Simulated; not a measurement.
An unnamed-code run. Input:

Unnamed-code input:
```yaml
crystal:
  lattice:
    - [0.0, 2.3837862562, 2.3837862562]
    - [2.3837862562, 0.0, 2.3837862562]
    - [2.3837862562, 2.3837862562, 0.0]
  atoms:
    - { symbol: Cd, position: [0.5, 0.5, 0.5] }
    - { symbol: O, position: [0.0, 0.0, 0.0] }
kpoints:
  mp_grid: { grid: [15, 15, 15] }
  band_path:
    path:
      - [[0.0, 0.0, 0.0], [0.5, 0.0, 0.5], [0.625, 0.25, 0.625]]  # Γ-X-U
      - [[0.375, 0.375, 0.75], [0.0, 0.0, 0.0], [0.5, 0.5, 0.5], [0.5, 0.25, 0.75], [0.5, 0.0, 0.5]]  # K-Γ-L-W-X
    npoints: 18
basis: { xc_grid: 2 }
hamiltonian:
  xc: pbe
  pseudopotentials: { kind: paw }
scf:
  n_extra_bands: 8
  convergence: { dr2_threshold: 0.0000000001 }
  occupations: { method: gaussian, width: 0.05 }
checkpoint: { write: metal.run }
output:
  forces: true
  stress: true
  eigenvalues: true
  cutoff_correction: 700 eV
  dos:
    e_range: [-15.0, 12.0]
    de: 0.05
    nscf_kmesh: { grid: [22, 22, 22] }
    projected: { site_lists: { cell: [Cd, O] } }
```

Output (shortened):

```
Pseudopotentials: kind: paw
Pseudopotential: Cd, paw, valence charge 20
Pseudopotential: O, paw, valence charge 6
Functional definition: PBE
Crystal: 2 atoms, lattice volume = 27.091 Å³
Basis set: ecut = 420 eV, 531 PW (Γ), exchange–correlation on 48×48×48 points (8 copies of the dense FFT grid, shifted against one another)
Bands: 21, of which v1, the nominal top of the filled ones, is band 13 counted from 1 (12 counted from 0)
Symmetry: 48 space group operations
Space group: Fm-3m (ITA 225), of the structure as read, at distance tolerance 3.0e-5 Å
k-points: 120 of 3375
Initial wavefunctions: pseudopotential atomic-orbital guess
Eigensolver: davidson
Functional: x = pbe(κ = 0.804, μ = 0.2195149727645171), c = pbe(β = 0.06672455060314922)
SCF iter   1: F=—  HF=-8821.439985 eV  |F-HF|=—  |Δ(HF+E_count)|=         —  Δρ=1.03e-3  dr2=1.62e-4  ethr=1.77e-3  ⟨swp⟩=5.2  Hψ=10747  notcnv=0  defer=21
all-band conjugate gradients solve this SCF's bands
preconditioner: auto → none
SCF iter   2: F=—  HF=-8821.440275 eV  |F-HF|=—  |Δ(HF+E_count)|=   2.90e-4  Δρ=3.30e-4  dr2=5.79e-6  ethr=6.23e-7  ⟨swp⟩=2.9  Hψ=4917  notcnv=0  defer=249
SCF iter   3: F=—  HF=-8821.440313 eV  |F-HF|=—  |Δ(HF+E_count)|=   3.88e-5  Δρ=1.57e-4  dr2=1.45e-6  ethr=2.23e-8  ⟨swp⟩=2.3  Hψ=3138  notcnv=0  defer=249
SCF iter   4: F=—  HF=-8821.440318 eV  |F-HF|=—  |Δ(HF+E_count)|=   4.82e-6  Δρ=6.59e-6  dr2=6.83e-9  ethr=5.58e-9  ⟨swp⟩=2.0  Hψ=3197  notcnv=0  defer=249
SCF iter   5: F=—  HF=-8821.440318 eV  |F-HF|=—  |Δ(HF+E_count)|=   6.81e-9  Δρ=2.55e-6  dr2=1.56e-9  ethr=2.63e-11  ⟨swp⟩=2.0  Hψ=3197  notcnv=0  defer=249
SCF iter   6: F=—  HF=-8821.440318 eV  |F-HF|=—  |Δ(HF+E_count)|=  3.13e-10  Δρ=7.81e-7  dr2=1.64e-10  ethr=5.98e-12  ⟨swp⟩=1.7  Hψ=2241  notcnv=0  defer=249
SCF iter   7: F=-8821.440318 eV  HF=-8821.440318 eV  |F-HF|=1.82e-12  |Δ(HF+E_count)|=  3.27e-11  Δρ=4.09e-8  dr2=3.30e-13  ethr=1.00e-12  ⟨swp⟩=7.4  Hψ=9280  notcnv=0
the last iteration of the SCF fills more bands at one k-point than at another …
SCF 1 converged in 7 iterations: F = -8821.440318 eV  dr2 = 3.30e-13
NSCF: frozen V_eff on 110 k-points
NSCF: frozen V_eff on 328 k-points
SCF converged after 7 iterations
Free energy (F): -8821.440318 eV
Harris-Foulkes:  -8821.440318 eV  (|F-HF|=1.82e-12)
Internal energy: -8821.440243 eV  (E = F + TS)
E sigma→0 (E₀):  -8821.440281 eV
Entropy (-TS):   -0.000075 eV (-0.038 meV/atom)
Estimated correction to a cutoff of 700 eV: -0.009077 eV
Fermi energy:    11.896257 eV
--- Per-component energies (eV) ---
  E_band       = -371.815209
  E_kinetic    = 678.668502
  E_local      = -3113.840635  (includes V_loc(G=0)·N_el)
  E_nonlocal   = 83.727466
  E_hartree    = 1436.616199
  E_xc         = -249.867642
  E_vxc        = -314.948649  (∫ρ·V_xc dr)
  E_paw        = -4242.963770  (= ΣΔE_a)
  E_vpaw       = -578.656680  (= ΣTr[D̂ρ^β])
  E_aug_tail   = 0.002373  (compensation charges beyond the density's cutoff)
  E_ewald      = -3413.782738
  E_smearing   = -0.000075  (= −TS)
  E_closure    = 0.000000  (closes the sum)
  Σ components = -8821.440318   (vs F -8821.440318, Δ=0.00e0)
  [band-id]    e_kinetic+e_local+e_nonlocal+2·e_hartree+e_vxc+e_vpaw+e_augmentation_tail = -371.815223   (vs E_band -371.815209, Δ=-1.37e-5)
--- Forces (eV/Å), atoms counted from 1 ---
  atom   1  Cd     0.00000000     0.00000000     0.00000000
  atom   2  O      0.00000000     0.00000000     0.00000000
  max |Σ_I F_I| component: 0.0 eV/Å
--- Stress (GPa, compression-positive) ---
        0.003758       0.000000       0.000000
        0.000000       0.003758       0.000000
        0.000000       0.000000       0.003758
  P = ⅓ Tr σ = 0.0038 GPa (0.038 kbar)
  The stress holds the Pulay correction. Without it, at fixed plane waves, as pw.x and ABINIT print it: P = -0.4956 GPa
  The stress includes an estimate of the error left by incomplete SCF convergence (largest component 0.0000 GPa).
--- Band table (eV; the first three rows and the last of 120) ---
  k-point 0: bands = ["-88.5429", "-49.6313", "-49.6313", "-49.6313", "-5.2033", "5.2150", "5.2150", "5.2150", "5.4923", "5.4923", "10.6472", "10.6472", "10.6472", "11.3536", "26.3316", "28.5821", "28.5821", "28.5821", "29.4072", "29.4072", "29.4072"]
  k-point 1: bands = ["-88.5428", "-49.6319", "-49.6314", "-49.6314", "-5.1753", "5.2006", "5.2247", "5.2247", "5.4633", "5.4633", "10.1022", "10.7025", "10.7025", "11.9619", "25.8045", "27.9259", "28.0885", "28.0885", "29.6505", "29.6505", "30.5907"]
  k-point 2: bands = ["-88.5428", "-49.6335", "-49.6316", "-49.6316", "-5.0950", "5.1517", "5.2252", "5.2252", "5.4125", "5.4125", "9.4136", "10.8563", "10.8563", "12.8445", "24.4554", "27.1525", "27.1525", "27.7227", "30.0306", "30.0306", "32.1723"]
  k-point 119: bands = ["-88.5419", "-49.6405", "-49.6400", "-49.6365", "-4.5284", "5.0276", "5.1204", "5.1708", "5.8251", "5.9825", "8.9856", "9.0950", "10.1716", "17.6030", "20.4981", "20.5219", "22.5349", "29.5215", "30.4472", "36.1832", "36.8854"]
  band table: 21 of 21 bands, residual norms ≤ 1.0e-3 eV
```

Cost: around 10 core-seconds (rough) on shared cores.

Symmetry was held in the PBE relaxation; of distortions, only those at the zone centre were tested. The measured gap is 0.84 eV (lower of two indirect gaps; 0 K or low temperature; 100 K; as given in E. Menéndez-Proupin, G. Gutiérrez, E. Palmero et al., Physical Review B (2004), arXiv:cond-mat/0405700), which this level misses. Spin–orbit coupling is left out wherever it is not named.

Potentials: the later of the program's two PAW sets.

The unnamed code is a plane-wave DFT program.
